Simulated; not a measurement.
## Property card for InAs

InAs (zinc blende, F-43m), a = 6.1078 Å, b = 6.1078 Å, c = 6.1078 Å, α = 90.00°, β = 90.00°, γ = 90.00°; the cell used has 2 atoms.

Space group F-43m (No. 216), zinc blende; conventional cell a = b = c = 6.108 Å, α = β = γ = 90.00°.

Method: plane-wave PAW r²SCAN. Geometry: relaxed at this level of theory. Other levels are named where they apply.

**Cell and energy**

```yaml
volume_per_atom: 28.48 Å³
density: 5.53 g/cm³
```

**Electronic structure**

```yaml
band_gap: 0.08 eV (direct)
valence_band_maximum: at Γ
conduction_band_minimum: at Γ
HSE06 gap on the r²SCAN cell: 0.36 eV
Gap with spin–orbit coupling: none (metallic)
```

**Mechanics**

```yaml
Bulk modulus (Birch–Murnaghan fit): 57.2 GPa
Pressure derivative B′: 4.8
Elastic constants (relaxed ions, GPa): C11 = 83.0, C12 = 45.1, C44 = 37.9
mechanical_stability: stable (all eigenvalues of C positive)
hill_bulk_and_shear_moduli: 57.8 and 28.7 GPa
Young's modulus: 73.9 GPa
Poisson's ratio: 0.29
debye_temperature_from_the_elastic_constants: 248 K
```

**Phonons**

```yaml
Highest zone-centre frequency (without LO–TO term): 210 cm⁻¹
zone_centre_stability: no imaginary mode at Γ
dynamical_stability_on_the_path: stable (no imaginary branch)
zero_point_energy: 27.0 meV/atom
Vibrational entropy at 300 K: 38.6 J/(K·mol of atoms)
```

**Charges**

```yaml
bader_charges: In +0.84, As -0.84 e
```

Measured values beside these (the calculation is for a static lattice, so differences also hold thermal and zero-point effects unless the basis says static lattice):

| quantity | measured | r²SCAN | basis and source |
|---|---|---|---|
| gap (eV) | 0.44 | 0.08 (0.00 with spin–orbit coupling); HSE06 0.36 | E0, Γ; static lattice; as given in arXiv:2302.06325 |
| a (Å) | 6.047 | 6.108 | static lattice; 0 K; static lattice: zero-point anharmonic expansion removed; as given in Daniel Mejia-Rodriguez, S. B. Trickey, Physical review. B. (2018), arXiv:1807.09216 |
| B₀ (GPa) | 58.6 | 57.2 | static lattice; 0 K; 0 K value with the zero-point phonon effect removed; as given in Daniel Mejia-Rodriguez, S. B. Trickey, Physical review. B. (2018), arXiv:1807.09216 |
| G_Hill (GPa) | 29.5 | 28.7 | temperature not stated; as given in Cormac Toher, Corey Oses, Jose J. Plata et al., Physical Review Materials (2017), arXiv:1611.05714 |
| C11 (GPa) | 83.3 | 83.0 | temperature not stated; as given in arXiv:1811.08464 |
| C12 (GPa) | 45.0 | 45.1 | temperature not stated; as given in M. Råsander, M. A. Moram, The Journal of Chemical Physics (2015), arXiv:1505.02379 |
| C44 (GPa) | 39.6 | 37.9 | temperature not stated; as given in arXiv:1811.08464 |
| ω_TO (cm⁻¹) | 217 | 210 | room temperature; as given in arXiv:1704.04770 |

The r²SCAN relaxation kept the symmetry of its start. Spin–orbit coupling is left out wherever it is not named.

Potentials: the earlier of the program's two PAW sets. The files were generated under PBE; for other functionals the program regenerates the frozen cores, and for LDA and PBEsol the local potential too.
